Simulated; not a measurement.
# B₂+ (quartet): wave-function methods side by side at distance B1–B2 = 4.444 Å, cc-pVTZ

Aim: climb from Hartree-Fock through coupled cluster and multireference methods for B₂+ (quartet) at one geometry and basis, and see what each rung misses.

Computed with an electronic-structure code, Gaussian basis. Level: cc-pVTZ, core rule «outside noble gas», up to 2 orbitals frozen.

The runs, in order: UHF; CCSD(T) on ROHF; CCSD(T) on UHF; BCCD(T) on ROHF; CISD as a restricted active space (open shells left free, so some higher excitations enter); CCSDT(Q) on ROHF; CCSDT(Q) on UHF; CASSCF and MRCISD+Q, 5 electrons in 5 orbitals; CASSCF and NEVPT2, 5 electrons in 5 orbitals; Full CI.

29 further runs of the same task are left out: 8 for a known fault of the program, 15 that didn't finish, 6 set aside as unsound or not needed. Runs told in other sessions of the task aren't counted.

### 1 The geometry

The geometry derives from a PBE0/def2-TZVP stationary point (not a proven minimum). One bond is set to the value named and the two fragments are kept rigid.

2 atoms, charge 1, spin multiplicity 4.

Atoms are counted from 1 here; the program's logs count them from 0.

No contacts short enough for the rule that draws bonds.

In the tables R marks a restricted open-shell determinant and U an unrestricted one; 'pair' is the active space of 5 electrons in 5 orbitals; energies count from the table's Hartree-Fock row.

### 2 UHF

Contents of in.yaml:

```yaml
crystal:
  periodic: [false, false, false]
  atoms:
    - {symbol: B, position_ang: [0.000000, 0.000000, 0.000000]}
    - {symbol: B, position_ang: [0.000000, 0.000000, 4.444000]}
basis:
  gaussian: {orbitals: cc-pVTZ}
total_charge: 1
magnetization: {spin_polarized: true, initial_magnetization: 3}
hamiltonian: {xc: hf}
output: {orbitals: {seedname: orbitals}}
```

The run is started by

```sh
dft run in.yaml --threads 1 --pin off --events-out ev --progress --plain --max-ram 2393MiB
```

Output:

```text
Functional definition: HF
  name "HF"
  cite "Fock, Z. Phys. 61, 126 (1930) doi:10.1007/BF01340294"
  parent pbe
  exchange = exact_x
  correlation = 0
506 factors; their error is unknown
mean field evaluation 1: about -1319.8574 eV, gradient 3.0e0 eV
mean field evaluation 2: about -1319.9729 eV, gradient 1.2e0 eV
mean field evaluation 4: about -1320.0128 eV, gradient 2.5e-1 eV
mean field evaluation 8: about -1320.0345 eV, gradient 1.1e-2 eV
mean field evaluation 16: about -1319.8724 eV, gradient 3.0e0 eV
mean field evaluation 32: about -1320.0161 eV, gradient 1.8e-1 eV
mean field evaluation 64: about -1310.7680 eV, gradient 1.2e1 eV
mean field evaluation 96: about -1324.9896 eV, gradient 7.0e-2 eV
mean field evaluation 128: about -1324.6308 eV, gradient 4.1e0 eV
mean field evaluation 160: about -1323.9249 eV, gradient 1.1e-1 eV
mean field evaluation 192: about -1323.8435 eV, gradient 2.7e0 eV
mean field evaluation 224: about -1323.9237 eV, gradient 1.2e-1 eV
mean field evaluation 256: about -1324.7945 eV, gradient 3.5e-3 eV
mean field evaluation 288: about -1319.8574 eV, gradient 3.0e0 eV
mean field -1324.99032055 eV, -48.6924961696 hartree, gradient 1.7e-5 eV, S^2 3.754822; 5 other end points of the search recorded, 0 dependent functions left out
reference -1324.99032055 eV, -48.6924961696 hartree; 6, 3 occupied and 54, 57 virtual orbitals, 506 factors
Total energy: -1324.99032055 eV, -48.6924961696 hartree
```

Wall time 1.3 s (1 thread of Arm Neoverse V1, shared host).

From the report: ⟨S²⟩ of the determinant 3.755 (pure quartet: 3.75).

### 3 CCSD(T) on ROHF

Contents of in.yaml:

```yaml
crystal:
  periodic: [false, false, false]
  atoms:
    - {symbol: B, position_ang: [0.000000, 0.000000, 0.000000]}
    - {symbol: B, position_ang: [0.000000, 0.000000, 4.444000]}
basis:
  gaussian: {orbitals: cc-pVTZ}
total_charge: 1
magnetization: {spin_polarized: false, initial_magnetization: 3}
correlation: {method: ccsd_t, electrons: outside_noble_gas}
```

The command is unchanged.

Output, cut to the lines that bear on the results:

```text
Functional definition: HF
  name "HF"
  cite "Fock, Z. Phys. 61, 126 (1930) doi:10.1007/BF01340294"
  parent pbe
[...]
350 factors; integrals over basis functions are off by at most 5.1e-4 eV
[...]
mean field -1324.98860237 eV, -48.6924330276 hartree, gradient 2.4e-6 eV, S^2 3.750000; 24 other end points of the search recorded, 0 dependent functions left out
[...]
determinant -1324.98860237 eV, -48.6924330276 hartree, with singles and doubles -1327.12076152 eV, -48.7707884312 hartree
determinant -1324.79385558 eV, -48.6852762149 hartree, with singles and doubles -1326.90109471 eV, -48.7627158248 hartree
determinant -1323.95159589 eV, -48.6543237423 hartree, with singles and doubles -1325.99398920 eV, -48.7293803122 hartree
determinant -1323.80552422 eV, -48.6489557075 hartree, with singles and doubles -1325.86319810 eV, -48.7245738278 hartree
[...]
determinant -1323.14895536 eV, -48.6248272469 hartree, with singles and doubles -1325.72733539 eV, -48.7195809655 hartree
determinant -1319.91797316 eV, -48.5060908410 hartree, with singles and doubles -1325.96242999 eV, -48.7282205324 hartree
determinant -1324.98860237 eV, -48.6924330276 hartree, with singles and doubles -1327.08057905 eV, -48.7693117527 hartree
determinant -1324.79385558 eV, -48.6852762149 hartree, with singles and doubles -1326.86014264 eV, -48.7612108640 hartree
2 core orbitals not correlated: weight in the atoms' cores, before any rotation towards them, 1.000 or more for the frozen orbitals, at most 0.000 for the correlated occupied ones
reference -1324.98860237 eV, -48.6924330276 hartree; 4, 1 occupied and 54, 57 virtual orbitals, 350 factors
second order -1.30374768 eV of doubles, -0.00006839 eV of singles
cycle   1  -2.09197624 eV  change    4.4e-7 eV  update   6.4e-6
cycle   2  -2.09197627 eV  change   -2.8e-8 eV  update   5.2e-6
perturbative correction -0.00938885 eV, -0.0003450339 hartree
Total energy: -1327.08996749 eV, -48.7696567714 hartree
```

Run time: 8.5 s. Hardware: 1 thread of Arm Neoverse V1, shared host.

From the report: correlation -2.1014 eV; T1 0.033; largest double amplitude 0.15.

### 4 CCSD(T) on UHF

in.yaml: that of step 3 with these lines changed.

```diff
@@ -8,3 +8,3 @@
 total_charge: 1
-magnetization: {spin_polarized: false, initial_magnetization: 3}
+magnetization: {spin_polarized: true, initial_magnetization: 3}
 correlation: {method: ccsd_t, electrons: outside_noble_gas}
```

Launched as before.

Output, cut to the lines that bear on the results:

```text
Functional definition: HF
  name "HF"
  cite "Fock, Z. Phys. 61, 126 (1930) doi:10.1007/BF01340294"
  parent pbe
[...]
350 factors; integrals over basis functions are off by at most 5.1e-4 eV
[...]
mean field -1324.99032068 eV, -48.6924961742 hartree, gradient 1.8e-6 eV, S^2 3.754822; 27 other end points of the search recorded, 0 dependent functions left out
determinant -1324.99032068 eV, -48.6924961742 hartree, with singles and doubles -1327.12453370 eV, -48.7709270563 hartree
determinant -1324.79452822 eV, -48.6853009340 hartree, with singles and doubles -1326.90377809 eV, -48.7628144370 hartree
determinant -1324.05658950 eV, -48.6581821862 hartree, with singles and doubles -1325.99758636 eV, -48.7295125053 hartree
determinant -1323.93426371 eV, -48.6536867964 hartree, with singles and doubles -1325.86303632 eV, -48.7245678825 hartree
[...]
determinant -1323.39457341 eV, -48.6338535438 hartree, with singles and doubles -1325.69773909 eV, -48.7184933215 hartree
determinant -1320.03448830 eV, -48.5103726934 hartree, with singles and doubles -1325.95076887 eV, -48.7277919941 hartree
determinant -1324.99032068 eV, -48.6924961742 hartree, with singles and doubles -1327.08127855 eV, -48.7693374587 hartree
determinant -1324.79452822 eV, -48.6853009340 hartree, with singles and doubles -1326.86083377 eV, -48.7612362624 hartree
2 core orbitals not correlated: weight in the atoms' cores, before any rotation towards them, 1.000 or more for the frozen orbitals, at most 0.000 for the correlated occupied ones
reference -1324.99032068 eV, -48.6924961742 hartree; 4, 1 occupied and 54, 57 virtual orbitals, 350 factors
second order -1.29889146 eV of doubles, -0.00000000 eV of singles
cycle   1  -2.09095663 eV  change    1.2e-6 eV  update   6.9e-6
cycle   2  -2.09095562 eV  change    1.0e-6 eV  update   5.8e-6
perturbative correction -0.00938149 eV, -0.0003447634 hartree
Total energy: -1327.09065779 eV, -48.7696821394 hartree
```

Wall time 8.5 s (1 thread of Arm Neoverse V1, shared host).

From the report: ⟨S²⟩ of the determinant 3.755 (pure quartet: 3.75); correlation -2.1003 eV; T1 0.033; largest double amplitude 0.15.

### 5 BCCD(T) on ROHF

in.yaml: that of step 4 with these lines changed.

```diff
@@ -8,3 +8,3 @@
 total_charge: 1
-magnetization: {spin_polarized: true, initial_magnetization: 3}
-correlation: {method: ccsd_t, electrons: outside_noble_gas}
+magnetization: {spin_polarized: false, initial_magnetization: 3}
+correlation: {method: bccd_t, electrons: outside_noble_gas}
```

Same command.

Output, cut to the lines that bear on the results:

```text
Functional definition: HF
  name "HF"
  cite "Fock, Z. Phys. 61, 126 (1930) doi:10.1007/BF01340294"
  parent pbe
[...]
350 factors; integrals over basis functions are off by at most 5.1e-4 eV
[...]
mean field -1324.98860237 eV, -48.6924330276 hartree, gradient 2.4e-6 eV, S^2 3.750000; 24 other end points of the search recorded, 0 dependent functions left out
[...]
determinant -1324.98860237 eV, -48.6924330276 hartree, with singles and doubles -1327.12076152 eV, -48.7707884312 hartree
determinant -1324.79385558 eV, -48.6852762149 hartree, with singles and doubles -1326.90109471 eV, -48.7627158248 hartree
determinant -1323.95159589 eV, -48.6543237423 hartree, with singles and doubles -1325.99398920 eV, -48.7293803122 hartree
determinant -1323.80552422 eV, -48.6489557075 hartree, with singles and doubles -1325.86319810 eV, -48.7245738278 hartree
[...]
determinant -1323.14895536 eV, -48.6248272469 hartree, with singles and doubles -1325.72733539 eV, -48.7195809655 hartree
determinant -1319.91797316 eV, -48.5060908410 hartree, with singles and doubles -1325.96242999 eV, -48.7282205324 hartree
determinant -1324.98860237 eV, -48.6924330276 hartree, with singles and doubles -1327.08057905 eV, -48.7693117527 hartree
determinant -1324.79385558 eV, -48.6852762149 hartree, with singles and doubles -1326.86014264 eV, -48.7612108640 hartree
2 core orbitals not correlated: weight in the atoms' cores, before any rotation towards them, 1.000 or more for the frozen orbitals, at most 0.000 for the correlated occupied ones
reference -1324.98860237 eV, -48.6924330276 hartree; 4, 1 occupied and 54, 57 virtual orbitals, 350 factors
second order -1.30374768 eV of doubles, -0.00006839 eV of singles
cycle   1  -2.09431203 eV  change   -2.3e-3 eV  update   4.8e-3
[...]
cycle  12  -2.08887229 eV  change    2.5e-7 eV  update   3.5e-6
perturbative correction -0.01222490 eV, -0.0004492567 hartree
Total energy: -1327.08969956 eV, -48.7696469250 hartree
```

It took 8.5 s on 1 thread of Arm Neoverse V1, shared host.

From the report: correlation -2.1011 eV; largest double amplitude 0.15.

### 6 CISD as a restricted active space (open shells left free, so some higher excitations enter)

in.yaml: that of step 5 with these lines changed.

```diff
@@ -9,2 +9,2 @@
 magnetization: {spin_polarized: false, initial_magnetization: 3}
-correlation: {method: bccd_t, electrons: outside_noble_gas}
+correlation: {active_space: {ras: {orbitals: [1, 3, 54], electrons: 5, max_holes: 2, max_particles: 2}, fixed_orbitals: true}}
```

Same command.

Output, cut to the lines that bear on the results:

```text
Functional definition: HF
  name "HF"
  cite "Fock, Z. Phys. 61, 126 (1930) doi:10.1007/BF01340294"
  parent pbe
[...]
350 factors; integrals over basis functions are off by at most 5.1e-4 eV
[...]
mean field -1324.98860237 eV, -48.6924330276 hartree, gradient 2.4e-6 eV, S^2 3.750000; 22 other end points of the search recorded, 0 dependent functions left out
reference -1324.98860237 eV, -48.6924330276 hartree; 6, 3 occupied and 54, 57 virtual orbitals, 350 factors
state -1327.02540755 eV, -48.7672842375 hartree
Total energy: -1327.02540755 eV, -48.7672842375 hartree
```

It took 3.2 s on 1 thread of Arm Neoverse V1, shared host.

From the report: 12,564 determinants.

### 7 CCSDT(Q) on ROHF

in.yaml: that of step 6 with these lines changed.

```diff
@@ -9,2 +9,2 @@
 magnetization: {spin_polarized: false, initial_magnetization: 3}
-correlation: {active_space: {ras: {orbitals: [1, 3, 54], electrons: 5, max_holes: 2, max_particles: 2}, fixed_orbitals: true}}
+correlation: {method: ccsdt_q, electrons: outside_noble_gas}
```

The command is unchanged.

Output, cut to the lines that bear on the results:

```text
Functional definition: HF
  name "HF"
  cite "Fock, Z. Phys. 61, 126 (1930) doi:10.1007/BF01340294"
  parent pbe
[...]
616 factors; integrals over basis functions are off by at most 1.2e-7 eV
[...]
mean field -1324.98861065 eV, -48.6924333319 hartree, gradient 2.9e-6 eV, S^2 3.750000; 24 other end points of the search recorded, 0 dependent functions left out
[...]
determinant -1324.98861065 eV, -48.6924333319 hartree, with singles and doubles -1327.12077258 eV, -48.7707888376 hartree
determinant -1324.79386353 eV, -48.6852765072 hartree, with singles and doubles -1326.90110680 eV, -48.7627162689 hartree
determinant -1323.95161038 eV, -48.6543242748 hartree, with singles and doubles -1325.99400741 eV, -48.7293809812 hartree
determinant -1323.80553296 eV, -48.6489560287 hartree, with singles and doubles -1325.86409502 eV, -48.7246067891 hartree
[...]
determinant -1323.14896659 eV, -48.6248276597 hartree, with singles and doubles -1325.72734939 eV, -48.7195814798 hartree
determinant -1319.91798751 eV, -48.5060913684 hartree, with singles and doubles -1325.96246028 eV, -48.7282216456 hartree
determinant -1324.98861065 eV, -48.6924333319 hartree, with singles and doubles -1327.08058952 eV, -48.7693121374 hartree
determinant -1324.79386353 eV, -48.6852765072 hartree, with singles and doubles -1326.86015266 eV, -48.7612112320 hartree
[...]
2 core orbitals not correlated: weight in the atoms' cores, before any rotation towards them, 1.000 or more for the frozen orbitals, at most 0.000 for the correlated occupied ones
reference -1324.98861065 eV, -48.6924333319 hartree; 4, 1 occupied and 54, 57 virtual orbitals, 616 factors
second order -1.30375555 eV of doubles, -0.00006840 eV of singles
cycle   1  -1.70761495 eV  change   -4.0e-1 eV  update   7.5e-2
[...]
cycle  38  -2.10567912 eV  change    1.9e-7 eV  update   5.3e-7
perturbative correction -0.00015345 eV, -0.0000056391 hartree
Total energy: -1327.09444321 eV, -48.7698212511 hartree
```

Run time: 36 s. Hardware: 1 thread of Arm Neoverse V1, shared host; peak memory 0.34 GiB.

From the report: correlation -2.1058 eV; T1 0.037; largest double amplitude 0.15.

(Continued in part 2 of 2.)
